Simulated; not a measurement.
**SiC (triplet): correlated methods under varied settings at distance Si1–C2 = 2.721 Å**

Aim: run SiC (triplet) at one geometry under a spread of methods and options, and see what each costs and gives.

Method: the settings change from run to run; program: unnamed code, Gaussian basis.

25 further runs of the same task are left out: 3 for a known fault of the program, 21 that didn't finish, 1 set aside as unsound or not needed.

## (1) The system

The geometry derives from a PBE0/def2-TZVP stationary point (not a proven minimum). One bond is set to the value named and the two fragments are kept rigid.

2 atoms, charge 0, spin multiplicity 3.

Atoms are counted from 1 here; the program's logs count them from 0.

No contacts short enough for the rule that draws bonds.

## (2) BCCD on UHF/def2-mTZVP

in.yaml

```yaml
crystal:
  periodic: [false, false, false]
  atoms:
    - {symbol: Si, position_ang: [0.000000, 0.000000, 0.000000]}
    - {symbol: C, position_ang: [0.000000, 0.000000, 2.721000]}
basis:
  gaussian: {orbitals: def2-mTZVP, point_charges: [{charge: 0.50, position_ang: [2.814, 0.894, -0.863]}]}
magnetization: {spin_polarized: true, initial_magnetization: 2}
correlation: {method: bccd, electrons: valence}
accuracy: high
scf: {lower_state_search: full}
```

On the command line:

```
$ dft run in.yaml --threads 1 --pin off --events-out ev --progress --plain --max-ram 2393MiB
```

What it wrote, shortened:

```text
Functional definition: HF
  name "HF"
  cite "Fock, Z. Phys. 61, 126 (1930) doi:10.1007/BF01340294"
  parent pbe
[...]
650 factors; integrals over basis functions are off by at most 3.7e-9 eV
[...]
mean field -8885.81779972 eV, -326.5477811162 hartree, gradient 2.4e-8 eV, S^2 3.018696; 56 other end points of the search recorded, 0 dependent functions left out
determinant -8885.81779972 eV, -326.5477811162 hartree, with singles and doubles -8889.71064083 eV, -326.6908403881 hartree
determinant -8885.60594843 eV, -326.5399957249 hartree, with singles and doubles -8889.50274635 eV, -326.6832004070 hartree
determinant -8885.55896089 eV, -326.5382689644 hartree, with singles and doubles -8889.43464451 eV, -326.6806977105 hartree
determinant -8885.52393654 eV, -326.5369818433 hartree, with singles and doubles -8889.43150960 eV, -326.6805825047 hartree
determinant -8885.47309568 eV, -326.5351134762 hartree, with singles and doubles -8889.49963046 eV, -326.6830859000 hartree
determinant -8885.44510097 eV, -326.5340846895 hartree, with singles and doubles -8889.19776321 eV, -326.6719924833 hartree
determinant -8885.42700688 eV, -326.5334197442 hartree, with singles and doubles -8889.33041173 eV, -326.6768672265 hartree
determinant -8885.40635754 eV, -326.5326608948 hartree, with singles and doubles -8889.28667720 eV, -326.6752600121 hartree
determinant -8885.37083544 eV, -326.5313554819 hartree, with singles and doubles -8889.12417455 eV, -326.6692881499 hartree
[...]
determinant -8885.44510097 eV, -326.5340846895 hartree, with singles and doubles -8889.22562441 eV, -326.6730163636 hartree
determinant -8885.42700688 eV, -326.5334197442 hartree, with singles and doubles -8889.38824947 eV, -326.6789927242 hartree
determinant -8885.40635754 eV, -326.5326608948 hartree, with singles and doubles -8889.33443235 eV, -326.6770149815 hartree
determinant -8885.26151486 eV, -326.5273380244 hartree, with singles and doubles -8889.60852753 eV, -326.6870877937 hartree
determinant -8885.14479460 eV, -326.5230486342 hartree, with singles and doubles -8889.62648374 eV, -326.6877476724 hartree
determinant -8884.73429154 eV, -326.5079629250 hartree, with singles and doubles -8889.66562170 eV, -326.6891859658 hartree
determinant -8884.58049633 eV, -326.5023110553 hartree, with singles and doubles -8889.40334069 eV, -326.6795473164 hartree
determinant -8882.94726531 eV, -326.4422909222 hartree, with singles and doubles -8889.29675283 eV, -326.6756302848 hartree
6 core orbitals not correlated: weight in the atoms' cores, before any rotation towards them, 1.000 or more for the frozen orbitals, at most 0.000 for the correlated occupied ones
reference -8884.73429158 eV, -326.5079629263 hartree; 5, 3 occupied and 30, 32 virtual orbitals, 650 factors
second order -3.64946845 eV of doubles, -0.00000000 eV of singles
cycle   1  -4.86920108 eV  change    6.2e-2 eV  update   3.3e-2
[...]
cycle  63  -4.84640964 eV  change  -1.7e-10 eV  update  8.2e-10
WARN: the results are in doubt because among natural orbitals full CI differs from the method by -0.276 eV
Total energy: -8889.58070122 eV, -326.6860651954 hartree
In doubt: among natural orbitals full CI differs from the method by -0.276 eV
```

Wall time 37 s (1 thread of Arm Neoverse V1, shared host).

From the report: ⟨S²⟩ of the determinant 2.018 (pure triplet: 2.00); correlation -4.8464 eV; largest double amplitude 0.17. The program marks this result as in doubt; its last lines say why.

## (3) BCCD on ROHF/6-31G

in.yaml

```yaml
crystal:
  periodic: [false, false, false]
  atoms:
    - {symbol: Si, position_ang: [0.000000, 0.000000, 0.000000]}
    - {symbol: C, position_ang: [0.000000, 0.000000, 2.721000]}
basis:
  gaussian: {orbitals: 6-31G}
magnetization: {spin_polarized: false, initial_magnetization: 2}
correlation: {method: bccd, electrons: outside_noble_gas}
output: {forces: true}
```

Launched as before.

What it wrote, shortened:

```text
Functional definition: HF
  name "HF"
  cite "Fock, Z. Phys. 61, 126 (1930) doi:10.1007/BF01340294"
  parent pbe
[...]
267 factors; integrals over basis functions are off by at most 1.3e-4 eV
[...]
mean field -8883.55623425 eV, -326.4646701180 hartree, gradient 2.5e-6 eV, S^2 2.000000; 44 other end points of the search recorded, 0 dependent functions left out
[...]
determinant -8883.55623425 eV, -326.4646701180 hartree, with singles and doubles -8886.87291496 eV, -326.5865558859 hartree
determinant -8883.45037195 eV, -326.4607797502 hartree, with singles and doubles -8886.47731234 eV, -326.5720177577 hartree
determinant -8883.40840989 eV, -326.4592376730 hartree, with singles and doubles -8886.47439384 eV, -326.5719105051 hartree
determinant -8883.36027233 eV, -326.4574686503 hartree, with singles and doubles -8886.51946152 eV, -326.5735667117 hartree
[...]
unrestricted determinant -8884.70884149 eV, -326.5070276528 hartree, S^2 2.9995
6 core orbitals not correlated: weight in the atoms' cores, before any rotation towards them, 1.000 or more for the frozen orbitals, at most 0.000 for the correlated occupied ones
reference -8883.55623425 eV, -326.4646701180 hartree; 5, 3 occupied and 11, 13 virtual orbitals, 267 factors
second order -2.19142936 eV of doubles, -0.01053114 eV of singles
cycle   1  -3.28005889 eV  change    8.4e-2 eV  update   8.0e-2
[...]
cycle  53  -3.05611610 eV  change   -5.0e-7 eV  update   1.8e-7
WARN: the results are in doubt because among natural orbitals full CI differs from the method by -0.541 eV
[...]
Total energy: -8886.61235035 eV, -326.5769803131 hartree
Atom 0 at     0.000000     0.000000     0.000000 Å, force     0.000000    -0.000000     2.903265 eV/Å
Atom 1 at     0.000000     0.000000     2.721000 Å, force    -0.000000     0.000000    -2.903265 eV/Å
Dipole moment:    -0.000000    -0.000000    -0.298298 e Å
In doubt: among natural orbitals full CI differs from the method by -0.541 eV
```

Run time: 4.9 s. Hardware: 1 thread of Arm Neoverse V1, shared host.

From the report: correlation -3.0561 eV; largest double amplitude 0.24. Mind the lines of doubt at the end of the log.

## (4) BCCD/6-31G

Changes to in.yaml since step 3:

```diff
@@ -8,3 +8,4 @@
 magnetization: {spin_polarized: false, initial_magnetization: 2}
+hamiltonian: {xc: {name: PBE}}
 correlation: {method: bccd, electrons: outside_noble_gas}
-output: {forces: true}
+accuracy: high
```

The command is unchanged.

What it wrote, shortened:

```text
Functional definition: PBE
  name "PBE"
  cite "Perdew, Burke & Ernzerhof, Phys. Rev. Lett. 77, 3865 (1996) doi:10.1103/PhysRevLett.77.3865"
  parent pbe
[...]
451 factors; integrals over basis functions are off by at most 3.1e-9 eV
[...]
mean field -8899.34555245 eV, -327.0449168595 hartree, gradient 2.4e-8 eV, S^2 2.000000; 12 other end points of the search recorded, 0 dependent functions left out
[...]
unrestricted determinant -8884.70890804 eV, -326.5070300984 hartree, S^2 2.9995
6 core orbitals not correlated: weight in the atoms' cores, before any rotation towards them, 1.000 or more for the frozen orbitals, at most 0.000 for the correlated occupied ones
reference -8881.53323097 eV, -326.3903261189 hartree; 5, 3 occupied and 11, 13 virtual orbitals, 451 factors
second order -5.49423900 eV of doubles, -0.36987424 eV of singles
cycle   1  -4.58702526 eV  change   -4.9e-1 eV  update   8.3e-2
[...]
cycle  54  -5.00416213 eV  change  -1.1e-10 eV  update  4.9e-10
WARN: the results are in doubt because among natural orbitals full CI differs from the method by -0.504 eV
Total energy: -8886.53739310 eV, -326.5742256850 hartree
In doubt: among natural orbitals full CI differs from the method by -0.504 eV
```

Wall time 7 s (1 thread of Arm Neoverse V1, shared host).

From the report: correlation -5.0042 eV; largest double amplitude 0.24. The program marks this result as in doubt; its last lines say why.

## (5) CCSDT(Q)/B on UHF/def2-SVP

in.yaml

```yaml
crystal:
  periodic: [false, false, false]
  atoms:
    - {symbol: Si, position_ang: [0.000000, 0.000000, 0.000000]}
    - {symbol: C, position_ang: [0.000000, 0.000000, 2.721000]}
basis:
  gaussian: {orbitals: def2-SVP}
magnetization: {spin_polarized: true, initial_magnetization: 2}
correlation: {method: ccsdt_q_b, electrons: outside_noble_gas, diis_vectors: 12}
accuracy: high
output: {forces: true}
```

The command is unchanged.

What it wrote, shortened:

```text
Functional definition: HF
  name "HF"
  cite "Fock, Z. Phys. 61, 126 (1930) doi:10.1007/BF01340294"
  parent pbe
[...]
534 factors; integrals over basis functions are off by at most 3.9e-9 eV
[...]
mean field -8881.99547737 eV, -326.4073133604 hartree, gradient 1.4e-8 eV, S^2 3.034687; 58 other end points of the search recorded, 0 dependent functions left out
determinant -8881.99547737 eV, -326.4073133604 hartree, with singles and doubles -8885.88441199 eV, -326.5502290720 hartree
determinant -8881.56494358 eV, -326.3914915358 hartree, with singles and doubles -8885.60057945 eV, -326.5397984185 hartree
determinant -8881.54406065 eV, -326.3907241020 hartree, with singles and doubles -8885.49868077 eV, -326.5360537108 hartree
determinant -8881.49625816 eV, -326.3889673929 hartree, with singles and doubles -8885.29540719 eV, -326.5285835447 hartree
[...]
determinant -8880.65096535 eV, -326.3579034552 hartree, with singles and doubles -8885.60806356 eV, -326.5400734545 hartree
6 core orbitals not correlated: weight in the atoms' cores, before any rotation towards them, 1.000 or more for the frozen orbitals, at most 0.000 for the correlated occupied ones
reference -8881.99547737 eV, -326.4073133604 hartree; 5, 3 occupied and 21, 23 virtual orbitals, 534 factors
second order -2.78422146 eV of doubles, -0.00000000 eV of singles
cycle   1  -3.42036857 eV  change   -6.4e-1 eV  update   8.9e-2
[...]
cycle  77  -4.22912842 eV  change  -2.3e-10 eV  update  2.7e-10
perturbative correction -0.04295326 eV, -0.0015785033 hartree
[...]
Total energy: -8886.26755905 eV, -326.5643094665 hartree
Atom 0 at     0.000000     0.000000     0.000000 Å, force    -0.000000    -0.000000     2.274160 eV/Å
Atom 1 at     0.000000     0.000000     2.721000 Å, force     0.000000     0.000000    -2.274160 eV/Å
Dipole moment:     0.000000     0.000000    -0.466340 e Å
```

Wall time 92 s (1 thread of Arm Neoverse V1, shared host); peak memory 0.52 GiB.

From the report: ⟨S²⟩ of the determinant 3.035 (pure triplet: 2.00); correlation -4.2721 eV; T1 0.092; largest double amplitude 0.21. The determinant is far from a pure spin state, so its energy mixes those of several spin states (harmless only where they are near-degenerate, as at dissociation).

## (6) The runs in one table

Where basis and cores are those of an earlier FCI/6-31G run (-8887.2841 eV), and the state is the same kind, the miss against it is given. † marks a result that the program doubts.

```
                                           level         correlated  functions  energy (eV)  from FCI (meV)   time
BCCD on UHF/def2-mTZVP (beside a point charge) †            valence         41   -8889.5807                   37 s
                            BCCD on ROHF/6-31G †  outside noble gas         22   -8886.6124           671.8  4.9 s
                  BCCD/6-31G (on PBE orbitals) †  outside noble gas         22   -8886.5374           746.7    7 s
                      CCSDT(Q)/B on UHF/def2-SVP  outside noble gas         32   -8886.2676                   92 s
```

## (7) What came out

| quantity | value |
| --- | --- |
| runs | 4 |
| quickest | BCCD on ROHF/6-31G †, 4.9 s |
| slowest | CCSDT(Q)/B on UHF/def2-SVP, 92 s |

What this shows: Total energies in different bases, with other cores or another treatment of relativity can't be set against each other. CCSDT(Q)/B on UHF/def2-SVP took 19 times as long as BCCD on ROHF/6-31G †; the jobs differ in more than the method. Among the correlated runs with a miss given, it spans +672 to +747 meV. Cores frozen from Kohn-Sham orbitals shift the total energy.
